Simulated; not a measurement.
**NH3+ (doublet): trial inputs and their diagnosis at distance N1–H2 = 1.615 Å**

4 inputs are run for NH3+ (doublet) as typed; the log has to tell whether the result can be used and what must change.

Program: an electronic-structure code, Gaussian basis. Level of theory: the settings change from run to run. These are calculated values, not measurements.

14 further runs of the same task are left out: 8 that didn't finish, 6 set aside as unsound or not needed.

## (1) The system

The geometry derives from a PBE0/def2-TZVP stationary point (not a proven minimum). One bond is set to the value named and the two fragments are kept rigid.

4 atoms, charge 1, spin multiplicity 2.

Atoms are counted from 1 here; the program's logs count them from 0.

Bond lengths: N1–H3 1.024 Å, N1–H4 1.024 Å. Angles: H3–N1–H4 120.0°.

Geometry (Å):

```xyz
4
H3N
N    -0.03497   -0.00047    0.00000
H     1.57989    0.02122   -0.00011
H    -0.55889    0.87948   -0.00276
H    -0.53507   -0.89417    0.00283
```

## (2) Try 1

Contents of in.yaml:

```yaml
crystal:
  periodic: [false, false, false]
  atoms:
    - {symbol: N, position_ang: [-0.034968, -0.000470, 0.000002]}
    - {symbol: H, position_ang: [1.579886, 0.021221, -0.000108]}
    - {symbol: H, position_ang: [-0.558891, 0.879476, -0.002760]}
    - {symbol: H, position_ang: [-0.535066, -0.894171, 0.002834]}
basis:
  gaussian: {orbitals: 6-31G, fitting: {mean_field: def2-universal-jkfit}}
total_charge: 1
magnetization: {spin_polarized: false, initial_magnetization: 1}
correlation: {method: sc_nevpt2, electrons: outside_noble_gas, active_space: {window: {electrons: 3, orbitals: 3}, places: [1, 2]}}
```

Launch:

```
> dft run in.yaml --threads 1 --pin off --events-out ev --progress --plain --max-ram 2393MiB
```

What it wrote:

```text
Error: invalid value for `correlation.active_space`: name one of window, places and ras
```

Run time: 0.03 s. Hardware: 1 thread of Arm Neoverse V1, shared host.

**Diagnosis.** The run was refused. The active space is defined twice. To mend it, keep one definition.

## (3) Try 2

Contents of in.yaml:

```yaml
crystal:
  periodic: [false, false, false]
  atoms:
    - {symbol: N, position_ang: [1.579886, 0.021221, 0.299892]}
    - {symbol: H, position_ang: [1.579886, 0.021221, -0.000108]}
    - {symbol: H, position_ang: [-0.558891, 0.879476, -0.002760]}
    - {symbol: H, position_ang: [-0.535066, -0.894171, 0.002834]}
basis:
  gaussian: {orbitals: 6-31G}
total_charge: 1
magnetization: {spin_polarized: false, initial_magnetization: 1}
correlation: {active_space: {ras: {orbitals: [3, 1, 10], electrons: 7, max_holes: 4, max_particles: 4}, fixed_orbitals: true}}
accuracy: high
scf: {lower_state_search: off}
output: {forces: true}
```

The command is unchanged.

What it wrote (excerpt; [...] marks lines left out):

```text
Functional definition: HF
  name "HF"
  cite "Fock, Z. Phys. 61, 126 (1930) doi:10.1007/BF01340294"
  parent pbe
[...]
339 factors; integrals over basis functions are off by at most 1.3e-8 eV
[...]
mean field -1406.15982172 eV, -51.6754203189 hartree, gradient 3.9e-8 eV, S^2 0.750000; 0 other end points of the search recorded, 0 dependent functions left out
reference -1406.15982172 eV, -51.6754203189 hartree; 5, 4 occupied and 10, 11 virtual orbitals, 339 factors
state -1409.87304812 eV, -51.8118788721 hartree
[...]
Total energy: -1409.87304812 eV, -51.8118788721 hartree
Atom 0 at     1.579886     0.021221     0.299892 Å, force    -3.521317    -0.054015   750.849778 eV/Å
Atom 1 at     1.579886     0.021221    -0.000108 Å, force     2.254095     0.034836  -751.346389 eV/Å
Atom 2 at    -0.558891     0.879476    -0.002760 Å, force     0.655340    -1.800656     0.252879 eV/Å
Atom 3 at    -0.535066    -0.894171     0.002834 Å, force     0.611882     1.819835     0.243732 eV/Å
Dipole moment:    -1.184950    -0.016478    -0.479779 e Å
Checks for a lower state left out: starts, cluster_reference, orbital_swaps, neighbouring_geometries, increment
```

It took 1.3 s on 1 thread of Arm Neoverse V1, shared host.

Diagnosis: The run converged, which proves nothing about the input. One atom lies on top of another. The shortest distance is 0.30 Å, against 1.02 Å in the geometry of step 1. Its energy belongs to another geometry. Fix: restore its position.

## (4) Try 3

Contents of in.yaml:

```yaml
crystal:
  periodic: [false, false, false]
  atoms:
    - {symbol: N, position_ang: [-0.066079, -0.000888, 0.000004]}
    - {symbol: H, position_ang: [2.985511, 0.040101, -0.000204]}
    - {symbol: H, position_ang: [-1.056136, 1.661946, -0.005216]}
    - {symbol: H, position_ang: [-1.011114, -1.689715, 0.005355]}
basis:
  gaussian: {orbitals: 6-31G}
total_charge: 1
magnetization: {spin_polarized: true, initial_magnetization: 1}
correlation: {method: ccsd, electrons: valence}
```

Same command.

What it wrote (excerpt; [...] marks lines left out):

```text
Functional definition: HF
  name "HF"
  cite "Fock, Z. Phys. 61, 126 (1930) doi:10.1007/BF01340294"
  parent pbe
[...]
229 factors; integrals over basis functions are off by at most 1.9e-4 eV
[...]
mean field -1508.61305284 eV, -55.4405071172 hartree, gradient 2.8e-6 eV, S^2 2.502377; 23 other end points of the search recorded, 0 dependent functions left out
determinant -1508.61305284 eV, -55.4405071172 hartree, with singles and doubles -1510.63920507 eV, -55.5149668382 hartree
determinant -1508.38581474 eV, -55.4321562710 hartree, with singles and doubles -1510.72445754 eV, -55.5180998089 hartree
determinant -1507.68418726 eV, -55.4063719366 hartree, with singles and doubles -1510.09433855 eV, -55.4949433628 hartree
determinant -1507.65024328 eV, -55.4051245187 hartree, with singles and doubles -1510.07328864 eV, -55.4941697931 hartree
[...]
determinant -1506.16793425 eV, -55.3506506664 hartree, with singles and doubles -1509.57901281 eV, -55.4760054914 hartree
determinant -1508.61305284 eV, -55.4405071172 hartree, with singles and doubles -1510.77315206 eV, -55.5198892994 hartree
determinant -1508.38581474 eV, -55.4321562710 hartree, with singles and doubles -1510.81322887 eV, -55.5213620951 hartree
1 core orbitals not correlated: weight in the atoms' cores, before any rotation towards them, 1.000 or more for the frozen orbitals, at most 0.000 for the correlated occupied ones
reference -1508.38581474 eV, -55.4321562710 hartree; 4, 3 occupied and 10, 11 virtual orbitals, 229 factors
second order -1.34473516 eV of doubles, -0.00000000 eV of singles
cycle   1  -1.42510195 eV  change   -3.7e-1 eV  update   6.1e-2
[...]
cycle  30  -2.42740316 eV  change    6.9e-7 eV  update   1.1e-6
WARN: the results are in doubt because among natural orbitals full CI differs from the method by -0.147 eV
Total energy: -1510.81321789 eV, -55.5213616916 hartree
In doubt: among natural orbitals full CI differs from the method by -0.147 eV
```

Run time: 1.3 s. Hardware: 1 thread of Arm Neoverse V1, shared host.

**Diagnosis.** The run converged, which proves nothing about the input. The coordinates are scaled by the bohr-ångström factor. The shortest distance is 1.94 Å, against 1.02 Å in the geometry of step 1. Its energy belongs to another geometry. To mend it, restore the coordinates in ångström.

## (5) Try 4

Contents of in.yaml:

```yaml
crystal:
  periodic: [false, false, false]
  atoms:
    - {symbol: N, position_ang: [1.629886, 0.071221, 0.049892]}
    - {symbol: H, position_ang: [1.579886, 0.021221, -0.000108]}
    - {symbol: H, position_ang: [-0.558891, 0.879476, -0.002760]}
    - {symbol: H, position_ang: [-0.535066, -0.894171, 0.002834]}
basis:
  gaussian: {orbitals: cc-pVDZ}
total_charge: 1
magnetization: {spin_polarized: true, initial_magnetization: 1}
correlation: {method: bccd_t, electrons: outside_noble_gas}
accuracy: high
output: {forces: true}
```

The command is unchanged.

What it wrote (excerpt; [...] marks lines left out):

```text
Functional definition: HF
  name "HF"
  cite "Fock, Z. Phys. 61, 126 (1930) doi:10.1007/BF01340294"
  parent pbe
[...]
512 factors; integrals over basis functions are off by at most 3.5e-9 eV
[...]
mean field -748.16587336 eV, -27.4945887209 hartree, gradient 8.4e-8 eV, S^2 1.726399; 14 other end points of the search recorded, 0 dependent functions left out
determinant -748.16587336 eV, -27.4945887209 hartree, with singles and doubles -751.59248406 eV, -27.6205143415 hartree
determinant -747.17854615 eV, -27.4583051153 hartree, with singles and doubles -750.82887027 eV, -27.5924520523 hartree
determinant -745.88663574 eV, -27.4108282834 hartree, with singles and doubles -749.67128402 eV, -27.5499115424 hartree
1 core orbitals not correlated: weight in the atoms' cores, before any rotation towards them, 0.997 or more for the frozen orbitals, at most 0.001 for the correlated occupied ones
reference -748.16587336 eV, -27.4945887209 hartree; 4, 3 occupied and 24, 25 virtual orbitals, 512 factors
second order -2.94287687 eV of doubles, -0.00000000 eV of singles
cycle   1  -3.26958351 eV  change   -3.8e-1 eV  update   4.1e-2
[...]
cycle  63  -3.42916507 eV  change  -1.9e-10 eV  update  3.1e-10
perturbative correction -0.07973945 eV, -0.0029303708 hartree
WARN: these amplitudes may be one of several solutions (largest doubles amplitude 0.07, level shift 1.09 eV)
[...]
Total energy: -751.67477788 eV, -27.6235385835 hartree
Atom 0 at     1.629886     0.071221     0.049892 Å, force  6856.031409  6861.752379  6859.532889 eV/Å
Atom 1 at     1.579886     0.021221    -0.000108 Å, force -6856.554448 -6861.931180 -6859.614335 eV/Å
Atom 2 at    -0.558891     0.879476    -0.002760 Å, force     0.241272    -1.731408     0.110361 eV/Å
Atom 3 at    -0.535066    -0.894171     0.002834 Å, force     0.281767     1.910208    -0.028915 eV/Å
Dipole moment:    -1.597729    -0.157787    -0.084476 e Å
```

Run time: 4.9 s. Hardware: 1 thread of Arm Neoverse V1, shared host.

Diagnosis: The run converged, which proves nothing about the input. One atom lies on top of another. The shortest distance is 0.09 Å, against 1.02 Å in the geometry of step 1. Its energy belongs to another geometry. To mend it, restore its position.

## (6) How the runs ended

```
try                   level      ended                                                   cause    time
  1       NEVPT2(3,3)/6-31G    refused                       the active space is defined twice  0.03 s
  2            CISDTQ/6-31G  converged                         one atom lies on top of another   1.3 s
  3       CCSD on UHF/6-31G  converged  the coordinates are scaled by the bohr-ångström factor   1.3 s
  4  BCCD(T) on UHF/cc-pVDZ  converged                         one atom lies on top of another   4.9 s
```

1 refused, 3 converged. The input that converges on a wrong geometry or spin is the dangerous one: no error points at it, so geometry and ⟨S²⟩ have to be checked.
